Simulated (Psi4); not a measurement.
# H2O (water): PBE0/aug-cc-pVTZ

Aim: the vertical electron affinity of H2O (water) at PBE0/aug-cc-pVTZ, from 2 runs. 

The calculation is run with Psi4 1.11.

1 further run of the same task is left out (it didn't finish).

**The experiment to reproduce.**

NIST CCCBDB quotes, for the gas: dipole moment 1.85 D.

How close the calculation comes is told below.

**1. The system as given**

H2O: 3 atoms, total charge 0, spin state singlet. SMILES: `O`. The coordinates come from a PBE0-D4/def2-TZVP relaxation.

Bond lengths: O1–H2 0.960 Å, O1–H3 0.960 Å. Angles: H2–O1–H3 105.1°.

**2. Energy and forces at PBE0/aug-cc-pVTZ**

h2o.dat reads:

```
memory 1600 MB

molecule {
  0 1
  O     -0.57202010     0.37832317    -0.26569549
  H      0.88155724     1.03632581     0.59583065
  H     -0.30953714    -1.41464898    -0.33013515
  units au
  symmetry c1
}

set basis aug-cc-pVTZ
set reference rks
set puream true
set e_convergence 1e-09
set d_convergence 1e-08
set scf_type pk
set dft_radial_points 99
set dft_spherical_points 590

e_tot, wfn = gradient('pbe0', return_wfn=True)
oeprop(wfn, 'DIPOLE', 'WIBERG_LOWDIN_INDICES', 'QUADRUPOLE')
print_variables()
```

Command:

```
$ psi4 -i h2o.dat -o h2o.out -n 1
```

h2o.out:

```text
[...]
  Running in c1 symmetry.
[...]
  Nuclear repulsion =    9.171300737834468
[...]
  Multiplicity = 1
[...]
  Nalpha       = 5
  Nbeta        = 5
[...]
    Number of basis functions: 92
[...]
   @RKS iter   1:   -76.21607907856124   -2.39501e-01   7.50691e-03 DIIS/ADIIS
[...]
   @RKS iter   8:   -76.37999641285886   -1.98952e-11   5.92507e-09 DIIS
[...]
    Orbital Energies [Eh]
    ---------------------
    Doubly Occupied:
       1A    -19.214121     2A     -1.044807     3A     -0.551444
       4A     -0.409591     5A     -0.333630
[...]
  @RKS Final Energy:   -76.37999641285886
   => Energetics <=
    Nuclear Repulsion Energy =              9.1713007378344678
    One-Electron Energy =                -122.9955277675996683
    Two-Electron Energy =                  44.4583492475001236
    DFT Exchange-Correlation Energy =      -7.0141186305937886
    Empirical Dispersion Energy =           0.0000000000000000
    VV10 Nonlocal Energy =                  0.0000000000000000
    Total Energy =                        -76.3799964128588584
[...]
  -Total Gradient:
     Atom            X                  Y                   Z
    ------   -----------------  -----------------  -----------------
       1       -0.000415583259     0.000211096582    -0.000000000000
       2        0.000655609332     0.000610936953     0.000000000000
       3       -0.000240458459    -0.000821773078     0.000000000000
[...]
 Multipole Moments:
 ------------------------------------------------------------------------------------
     Multipole            Electronic (a.u.)      Nuclear  (a.u.)        Total (a.u.)
 ------------------------------------------------------------------------------------
 L = 1.  Multiply by 2.5417464519 to convert [e a0] to [Debye]
 Dipole X            :         -0.2083086            0.8318109            0.6235023
 Dipole Y            :          0.1258126           -0.5024246           -0.3766120
 Dipole Z            :         -0.0000000           -0.0000000           -0.0000000
 Magnitude           :                                                    0.7284173
 L = 2.  Multiply by 1.3450342976 to convert [e a0^2] to [Debye ang]
 Quadrupole XX       :         -6.8771387            2.6032703           -4.2738683
 Quadrupole XY       :         -0.3232806            0.9294148            0.6061342
[...]
```

Run time: 8.1 s. Hardware: 1 thread of Intel Xeon 6975P-C (Granite Rapids), shared host; peak memory 0.82 GiB.

**3. The doublet anion at the same level**

h2o.xyz reads:

```xyz
3
H2O
O     -0.302700     0.200200    -0.140600
H      0.466500     0.548400     0.315300
H     -0.163800    -0.748600    -0.174700
```

h2o_ase.py reads:

```python
import numpy as np
from ase.calculators.psi4 import Psi4
from ase.io import read

mol = read('h2o.xyz')
calc = Psi4(atoms=mol, method='pbe0', basis='aug-cc-pVTZ', memory='1600MB', num_threads=1, charge=-1, multiplicity=2, label='calc', reference='uks')
calc.psi4.set_options({'puream': True, 'e_convergence': 1e-09, 'd_convergence': 1e-08, 'scf_type': 'pk', 'dft_radial_points': 99, 'dft_spherical_points': 590, 'maxiter': 100})
mol.calc = calc

forces = mol.get_forces()
print(f'energy: {mol.get_potential_energy():.6f} eV')
print('forces / eV A^-1')
print(np.round(forces, 5))
```

Command:

```
$ python h2o_ase.py
```

calc.dat:

```text
[...]
  Running in c1 symmetry.
[...]
  Nuclear repulsion =    9.171300754468179
[...]
  Multiplicity = 2
[...]
  Nalpha       = 6
  Nbeta        = 5
[...]
    Number of basis functions: 92
[...]
   @UKS iter   1:   -76.09024483540180   -1.13667e-01   8.54007e-03 DIIS/ADIIS
[...]
   @UKS iter  12:   -76.36231333603553   -1.47793e-12   3.87501e-09 DIIS
[...]
   @S^2 Observed:                7.500861595E-01
[...]
    Orbital Energies [Eh]
    ---------------------
    Alpha Occupied:
       1A    -19.043824     2A     -0.875089     3A     -0.381522
       4A     -0.243155     5A     -0.165692     6A      0.055460
    Alpha Virtual:
       7A      0.100263     8A      0.189284     9A      0.219334
      10A      0.228567    11A      0.239704    12A      0.284089
      13A      0.309119    14A      0.331142    15A      0.364367
      16A      0.369080    17A      0.430400    18A      0.467735
      19A      0.490411    20A      0.621181    21A      0.680286
      22A      0.731272    23A      0.748046    24A      0.754799
      25A      0.857402    26A      0.876019    27A      0.889964
[...]
  @UKS Final Energy:   -76.36231333603553
   => Energetics <=
    Nuclear Repulsion Energy =              9.1713007544681791
    One-Electron Energy =                -124.6659396906526354
    Two-Electron Energy =                  46.2121071979486615
    DFT Exchange-Correlation Energy =      -7.0797815977997214
    Empirical Dispersion Energy =           0.0000000000000000
    VV10 Nonlocal Energy =                  0.0000000000000000
    Total Energy =                        -76.3623133360355268
[...]
 Multipole Moments:
 ------------------------------------------------------------------------------------
     Multipole            Electronic (a.u.)      Nuclear  (a.u.)        Total (a.u.)
 ------------------------------------------------------------------------------------
 L = 1.  Multiply by 2.5417464519 to convert [e a0] to [Debye]
 Dipole X            :         -1.3482570            0.7557969           -0.5924601
 Dipole Y            :          0.8915774           -0.4998697            0.3917078
 Dipole Z            :         -0.6262623            0.3510573           -0.2752050
 Magnitude           :                                                    0.7616966
[...]
  -Total Gradient:
     Atom            X                  Y                   Z
    ------   -----------------  -----------------  -----------------
       1        0.007663120533    -0.005105407951     0.003555137272
       2       -0.005147367433    -0.000180118958    -0.002803389500
       3       -0.002516885321     0.005286274997    -0.000752273758
[...]
```

On the terminal:

```text
energy: -2077.924386 eV
forces / eV A^-1
[[-0.39405  0.26253 -0.18281]
 [ 0.26469  0.00926  0.14416]
 [ 0.12942 -0.27183  0.03868]]
```

It took 13 s on 1 thread of Intel Xeon 6975P-C (Granite Rapids), shared host; peak memory 0.84 GiB.

**4. Results**

At PBE0/aug-cc-pVTZ:

| quantity | value |
| --- | --- |
| singlet H2O: total energy | -76.38000 Eh |
| singlet H2O: dipole moment | 1.85 D |
| singlet H2O: HOMO energy | -9.08 eV |
| singlet H2O: LUMO energy | -0.34 eV |
| singlet H2O: HOMO–LUMO gap | 8.74 eV |
| singlet H2O: largest force on an atom | 0.046 eV/Å |
| doublet anion: total energy | -76.36231 Eh |
| doublet anion: HOMO energy (highest over α and β) | 1.51 eV |
| doublet anion: LUMO energy (lowest over α and β) | 2.73 eV |
| doublet anion: ⟨S²⟩ | 0.750 |
| doublet anion: largest force on an atom | 0.508 eV/Å |
| vertical electron affinity (to the doublet anion) | -0.481 eV |

**Reading.** The anion lies 0.48 eV (46.4 kJ/mol) above the neutral: the electron isn't bound at this level, and such a value depends on the basis. At PBE0/aug-cc-pVTZ: Experiment gives 1.85 D for the dipole moment (NIST CCCBDB), so the computed value is within 0.01 D. The HOMO (doublet anion) lies at positive energy, 1.51 eV; only total energies tell whether the electron is bound.
